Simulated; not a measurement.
# PH₂+ (singlet): correlated methods under varied settings at scale of all distances = 2.399, part 2 of 2

Gaussian basis; the settings change from run to run. Earlier steps stand in the parts before.

## (5) BCCD(T)/cc-pVDZ

Contents of in.yaml:

```yaml
crystal:
  periodic: [false, false, false]
  atoms:
    - {symbol: P, position_ang: [0.000000, -0.145919, 0.000000]}
    - {symbol: H, position_ang: [0.000000, 2.242033, -2.460310]}
    - {symbol: H, position_ang: [0.000000, 2.242029, 2.460313]}
basis:
  gaussian: {orbitals: cc-pVDZ}
total_charge: 1
magnetization: {spin_polarized: false}
hamiltonian: {xc: {name: r2SCAN}}
correlation: {method: bccd_t, electrons: outside_noble_gas}
```

Started as:

```
$ dft run in.yaml --threads 1 --pin off --events-out ev --progress --plain --max-ram 2393MiB
```

Output:

```text
Functional definition: r2SCAN
  name "r2SCAN"
  cite "Furness, Kaplan, Ning, Perdew & Sun, J. Phys. Chem. Lett. 11, 8208 (2020) doi:10.1021/acs.jpclett.0c02405"
  cite "Furness, Kaplan, Ning, Perdew & Sun, J. Phys. Chem. Lett. 11, 9248 (2020) doi:10.1021/acs.jpclett.0c03077"
  parent r2scan
  parameter k0 = 0.174
  parameter k1 = 0.065
  parameter a1 = 4.9479
  exchange = r2scan_x(k0 = k0, k1 = k1, a1 = a1)
  correlation = r2scan_c
282 factors; integrals over basis functions are off by at most 2.2e-4 eV
mean field evaluation 1: about -9287.1273 eV, gradient 3.2e1 eV
mean field evaluation 2: about -9287.1264 eV, gradient 3.2e1 eV
mean field evaluation 4: about -9299.8495 eV, gradient 6.4e0 eV
mean field evaluation 8: about -9299.8494 eV, gradient 6.4e0 eV
mean field evaluation 16: about -9295.7054 eV, gradient 2.0e1 eV
mean field evaluation 32: about -9300.0633 eV, gradient 5.7e-4 eV
mean field evaluation 64: about -9298.5143 eV, gradient 9.4e-1 eV
mean field evaluation 96: about -9297.6548 eV, gradient 2.0e0 eV
mean field -9300.06326235 eV, -341.7710210821 hartree, gradient 2.6e-6 eV, S^2 0.000000; 4 other end points of the search recorded, 0 dependent functions left out; unrestricted orbitals would lower it
mean field evaluation 128: about -9288.4520 eV, gradient 3.1e-3 eV
unrestricted determinant -9288.45198490 eV, -341.3443145061 hartree, S^2 1.9971
5 core orbitals not correlated: weight in the atoms' cores, before any rotation towards them, 1.000 or more for the frozen orbitals, at most 0.000 for the correlated occupied ones
reference -9281.03724108 eV, -341.0718276968 hartree; 3, 3 occupied and 20, 20 virtual orbitals, 282 factors
second order -6.80764837 eV of doubles, -0.43902756 eV of singles
cycle   1  -5.87263411 eV  change   -7.1e-1 eV  update   2.5e-1
cycle   2  -7.05870816 eV  change    -1.2e0 eV  update   1.9e-1
cycle   3  -7.14292516 eV  change   -8.4e-2 eV  update   1.7e-1
cycle   4  -8.04390988 eV  change   -9.0e-1 eV  update   1.6e-1
cycle   5  -7.60127190 eV  change    4.4e-1 eV  update   1.6e-1
cycle   6  -8.55914304 eV  change   -9.6e-1 eV  update   1.9e-1
cycle   7  -7.55898498 eV  change     1.0e0 eV  update   2.2e-1
cycle   8  -8.80925276 eV  change    -1.3e0 eV  update   2.7e-1
cycle   9  -7.07000305 eV  change     1.7e0 eV  update   3.2e-1
cycle  10  -8.81965562 eV  change    -1.7e0 eV  update   3.9e-1
cycle  11  -6.10864916 eV  change     2.7e0 eV  update   4.6e-1
cycle  12  -8.95699750 eV  change    -2.8e0 eV  update   4.7e-1
cycle  13  -6.93371214 eV  change     2.0e0 eV  update   4.2e-1
cycle  14  -9.19801508 eV  change    -2.3e0 eV  update   3.9e-1
cycle  15  -7.34166572 eV  change     1.9e0 eV  update   3.7e-1
cycle  16  -9.33194367 eV  change    -2.0e0 eV  update   3.5e-1
cycle  17  -7.60006479 eV  change     1.7e0 eV  update   3.3e-1
cycle  18  -9.42430834 eV  change    -1.8e0 eV  update   3.2e-1
cycle  19  -7.77985914 eV  change     1.6e0 eV  update   3.1e-1
cycle  20  -9.49134960 eV  change    -1.7e0 eV  update   3.0e-1
cycle  21  -7.91044455 eV  change     1.6e0 eV  update   2.9e-1
cycle  22  -9.54023831 eV  change    -1.6e0 eV  update   2.8e-1
cycle  23  -8.00725028 eV  change     1.5e0 eV  update   2.8e-1
cycle  24  -9.57530452 eV  change    -1.6e0 eV  update   2.7e-1
cycle  25  -8.07983443 eV  change     1.5e0 eV  update   2.7e-1
cycle  26  -9.59974087 eV  change    -1.5e0 eV  update   2.6e-1
cycle  27  -8.13474095 eV  change     1.5e0 eV  update   2.6e-1
cycle  28  -9.61609765 eV  change    -1.5e0 eV  update   2.6e-1
cycle  29  -8.17667818 eV  change     1.4e0 eV  update   2.5e-1
cycle  30  -9.62643136 eV  change    -1.4e0 eV  update   2.5e-1
cycle  31  -8.20909851 eV  change     1.4e0 eV  update   2.5e-1
cycle  32  -9.63237055 eV  change    -1.4e0 eV  update   2.5e-1
cycle  33  -8.23454064 eV  change     1.4e0 eV  update   2.4e-1
cycle  34  -9.63517296 eV  change    -1.4e0 eV  update   2.4e-1
cycle  35  -8.25486444 eV  change     1.4e0 eV  update   2.4e-1
cycle  36  -9.63578641 eV  change    -1.4e0 eV  update   2.4e-1
cycle  37  -8.27142400 eV  change     1.4e0 eV  update   2.4e-1
cycle  38  -9.63490983 eV  change    -1.4e0 eV  update   2.4e-1
cycle  39  -8.28519970 eV  change     1.3e0 eV  update   2.4e-1
cycle  40  -9.63304897 eV  change    -1.3e0 eV  update   2.3e-1
cycle  41  -8.29689821 eV  change     1.3e0 eV  update   2.3e-1
cycle  42  -9.63056382 eV  change    -1.3e0 eV  update   2.3e-1
cycle  43  -8.30702777 eV  change     1.3e0 eV  update   2.3e-1
cycle  44  -9.62770692 eV  change    -1.3e0 eV  update   2.3e-1
cycle  45  -8.31595399 eV  change     1.3e0 eV  update   2.3e-1
cycle  46  -9.62465281 eV  change    -1.3e0 eV  update   2.3e-1
cycle  47  -8.32394064 eV  change     1.3e0 eV  update   2.3e-1
cycle  48  -9.62152032 eV  change    -1.3e0 eV  update   2.3e-1
cycle  49  -8.66817831 eV  change    9.5e-1 eV  update   1.9e-1
cycle  50  -9.51229573 eV  change   -8.4e-1 eV  update   1.3e-1
cycle  51  -8.97438087 eV  change    5.4e-1 eV  update   9.7e-2
cycle  52  -9.38342195 eV  change   -4.1e-1 eV  update   6.9e-2
cycle  53  -9.09227465 eV  change    2.9e-1 eV  update   5.0e-2
cycle  54  -9.21854912 eV  change   -1.3e-1 eV  update   3.6e-2
cycle  55  -9.07755621 eV  change    1.4e-1 eV  update   3.8e-3
cycle  56  -9.23291162 eV  change   -1.6e-1 eV  update   3.2e-3
cycle  57  -9.17524096 eV  change    5.8e-2 eV  update   4.9e-3
cycle  58  -9.16136115 eV  change    1.4e-2 eV  update   2.6e-3
cycle  59  -9.13645859 eV  change    2.5e-2 eV  update   2.0e-3
cycle  60  -9.11580145 eV  change    2.1e-2 eV  update   8.6e-4
cycle  61  -9.11455800 eV  change    1.2e-3 eV  update   8.6e-5
cycle  62  -9.11751149 eV  change   -3.0e-3 eV  update   1.4e-4
cycle  63  -9.11753898 eV  change   -2.7e-5 eV  update   4.2e-6
cycle  64  -9.11753674 eV  change    2.2e-6 eV  update   2.0e-6
cycle  65  -9.11752985 eV  change    6.9e-6 eV  update   8.3e-7
perturbative correction -1.13651924 eV, -0.0417663116 hartree
WARN: the results are in doubt because among natural orbitals full CI differs from the method by +0.434 eV
Total energy: -9291.29129017 eV, -341.4486570504 hartree
In doubt: among natural orbitals full CI differs from the method by +0.434 eV
```

It took 4.5 s on 1 thread of Intel Xeon at 2.50GHz, shared host.

From the report: correlation -10.2540 eV; largest double amplitude 0.58. The program marks this result as in doubt; its last lines say why.

## (6) CCSD(T) on RHF/def2-SVPD

in.yaml: that of step 5 with these lines changed.

```diff
@@ -7,6 +7,5 @@
 basis:
-  gaussian: {orbitals: cc-pVDZ}
+  gaussian: {orbitals: def2-SVPD, fitting: {mean_field: def2-universal-jkfit}}
 total_charge: 1
 magnetization: {spin_polarized: false}
-hamiltonian: {xc: {name: r2SCAN}}
-correlation: {method: bccd_t, electrons: outside_noble_gas}
+correlation: {method: ccsd_t, electrons: outside_noble_gas}
```

Same command.

Output:

```text
Functional definition: HF
  name "HF"
  cite "Fock, Z. Phys. 61, 126 (1930) doi:10.1007/BF01340294"
  parent pbe
  exchange = exact_x
  correlation = 0
164 factors; integrals over basis functions are off by at most 6.7e-1 eV
mean field evaluation 1: about -9274.0686 eV, gradient 2.1e1 eV
mean field evaluation 2: about -9262.8805 eV, gradient 4.3e1 eV
mean field evaluation 4: about -9278.6315 eV, gradient 2.5e0 eV
mean field evaluation 8: about -9278.6689 eV, gradient 2.8e-5 eV
mean field evaluation 16: about -9251.4507 eV, gradient 2.5e1 eV
mean field evaluation 32: about -9278.6689 eV, gradient 5.5e-5 eV
mean field evaluation 64: about -9277.0777 eV, gradient 2.1e0 eV
mean field evaluation 96: about -9278.4735 eV, gradient 5.1e0 eV
mean field evaluation 128: about -9277.8926 eV, gradient 3.9e0 eV
mean field evaluation 160: about -9274.3105 eV, gradient 2.2e0 eV
mean field evaluation 192: about -9276.0861 eV, gradient 8.2e-1 eV
mean field evaluation 224: about -9276.8306 eV, gradient 8.0e-2 eV
mean field evaluation 256: about -9276.7051 eV, gradient 2.7e-3 eV
mean field evaluation 288: about -9270.8273 eV, gradient 4.8e-2 eV
mean field evaluation 320: about -9276.3712 eV, gradient 9.6e-1 eV
mean field evaluation 352: about -9278.5039 eV, gradient 1.1e0 eV
mean field evaluation 384: about -9276.7051 eV, gradient 2.1e-4 eV
mean field evaluation 416: about -9278.6689 eV, gradient 5.4e-2 eV
mean field evaluation 448: about -9276.7051 eV, gradient 1.6e-4 eV
mean field evaluation 480: about -9276.4579 eV, gradient 1.0e0 eV
mean field evaluation 512: about -9276.7051 eV, gradient 1.0e-2 eV
mean field -9278.66892380 eV, -340.9847936419 hartree, gradient 2.4e-6 eV, S^2 0.000000; 20 other end points of the search recorded, 0 dependent functions left out; unrestricted orbitals would lower it
mean field evaluation 544: about -9277.9667 eV, gradient 1.6e0 eV
mean field evaluation 576: about -9285.4724 eV, gradient 4.3e-2 eV
mean field evaluation 608: about -9285.4877 eV, gradient 1.3e-1 eV
mean field evaluation 640: about -9285.4864 eV, gradient 6.2e-2 eV
mean field evaluation 672: about -9285.1920 eV, gradient 3.4e0 eV
mean field evaluation 704: about -9284.7559 eV, gradient 4.3e0 eV
determinant -9278.66892380 eV, -340.9847936419 hartree, with singles and doubles -9286.26891288 eV, -341.2640880892 hartree
determinant -9277.98609954 eV, -340.9597003131 hartree, with singles and doubles -9284.26238035 eV, -341.1903493788 hartree
determinant -9277.95931821 eV, -340.9587161174 hartree, with singles and doubles -9284.23782586 eV, -341.1894470178 hartree
determinant -9276.83065385 eV, -340.9172384673 hartree, with singles and doubles -9285.77121664 eV, -341.2457980897 hartree
determinant -9276.70506452 eV, -340.9126231446 hartree, with singles and doubles -9285.37352649 eV, -341.2311832461 hartree
determinant -9276.06904344 eV, -340.8892498011 hartree, with singles and doubles -9284.86634761 eV, -341.2125447662 hartree
determinant -9275.98083032 eV, -340.8860080287 hartree, with singles and doubles -9284.71554756 eV, -341.2070029667 hartree
determinant -9278.66892380 eV, -340.9847936419 hartree, with singles and doubles -9287.17035153 eV, -341.2972153486 hartree
determinant -9276.83065385 eV, -340.9172384673 hartree, with singles and doubles -9286.08566404 eV, -341.2573538186 hartree
unrestricted determinant -9285.48793654 eV, -341.2353877382 hartree, S^2 1.9979
5 core orbitals not correlated: weight in the atoms' cores, before any rotation towards them, 1.000 or more for the frozen orbitals, at most 0.000 for the correlated occupied ones
reference -9278.66892380 eV, -340.9847936419 hartree; 3, 3 occupied and 32, 32 virtual orbitals, 164 factors
second order -5.74868632 eV of doubles, -0.00000000 eV of singles
cycle   1  -5.61183675 eV  change    -1.1e0 eV  update   2.4e-1
cycle   2  -6.49664033 eV  change   -8.8e-1 eV  update   1.7e-1
cycle   3  -6.95751284 eV  change   -4.6e-1 eV  update   1.3e-1
cycle   4  -7.36738606 eV  change   -4.1e-1 eV  update   9.5e-2
cycle   5  -7.59998977 eV  change   -2.3e-1 eV  update   7.1e-2
cycle   6  -7.79997879 eV  change   -2.0e-1 eV  update   5.3e-2
cycle   7  -8.15502746 eV  change   -3.6e-1 eV  update   4.2e-2
cycle   8  -8.27869298 eV  change   -1.2e-1 eV  update   2.4e-2
cycle   9  -8.39035119 eV  change   -1.1e-1 eV  update   1.6e-2
cycle  10  -8.45787848 eV  change   -6.8e-2 eV  update   7.6e-3
cycle  11  -8.57337220 eV  change   -1.2e-1 eV  update   3.5e-3
cycle  12  -8.52783544 eV  change    4.6e-2 eV  update   6.2e-3
cycle  13  -8.51502958 eV  change    1.3e-2 eV  update   2.3e-3
cycle  14  -8.49908338 eV  change    1.6e-2 eV  update   1.2e-3
cycle  15  -8.50255196 eV  change   -3.5e-3 eV  update   3.0e-4
cycle  16  -8.50142602 eV  change    1.1e-3 eV  update   9.8e-5
cycle  17  -8.50144272 eV  change   -1.7e-5 eV  update   2.0e-5
cycle  18  -8.50143439 eV  change    8.3e-6 eV  update   1.0e-5
cycle  19  -8.50143127 eV  change    3.1e-6 eV  update   2.1e-6
cycle  20  -8.50143441 eV  change   -3.1e-6 eV  update   1.1e-6
perturbative correction -1.18436141 eV, -0.0435244789 hartree
WARN: the results are in doubt because among natural orbitals full CI differs from the method by +0.542 eV
Total energy: -9288.35471962 eV, -341.3407400729 hartree
In doubt: among natural orbitals full CI differs from the method by +0.542 eV
```

It took 8 s on 1 thread of Intel Xeon at 2.50GHz, shared host.

From the report: correlation -9.6858 eV; T1 0.120; largest double amplitude 0.59. The program marks this result as in doubt; its last lines say why.

## (7) The runs in one table

Where basis and cores are those of an earlier FCI/cc-pVDZ run (-9290.4539 eV), and the state is the same kind, the miss against it is given. † marks a result that the program doubts.

```csv
level,correlated,functions,energy (eV),from FCI (meV),time
CCSDT(Q)/B on RHF/def2-mTZVP (beside a point charge) †,outside noble gas,28,-9289.8270,,21 s
"MRCISD+Q(6,4)/cc-pVDZ †",all,28,-9292.1024,,5.5 s
CCSD(T) on RHF/def2-mTZVP †,all,28,-9292.5956,,8.5 s
BCCD(T)/cc-pVDZ (on r2SCAN orbitals) †,outside noble gas,28,-9291.2913,-837.4,4.5 s
CCSD(T) on RHF/def2-SVPD †,outside noble gas,40,-9288.3547,,8 s
```

## (8) What came out

The summary covers parts 1 to 2.

```
quantity                                                         value
    runs                                                             5
quickest                 BCCD(T)/cc-pVDZ (on r2SCAN orbitals) †, 4.5 s
 slowest  CCSDT(Q)/B on RHF/def2-mTZVP (beside a point charge) †, 21 s
```

Total energies in different bases, with other cores or another treatment of relativity can't be set against each other. CCSDT(Q)/B on RHF/def2-mTZVP (beside a point charge) † took 5 times as long as BCCD(T)/cc-pVDZ (on r2SCAN orbitals) †; the jobs differ in more than the method. Cores frozen from Kohn-Sham orbitals shift the total energy.
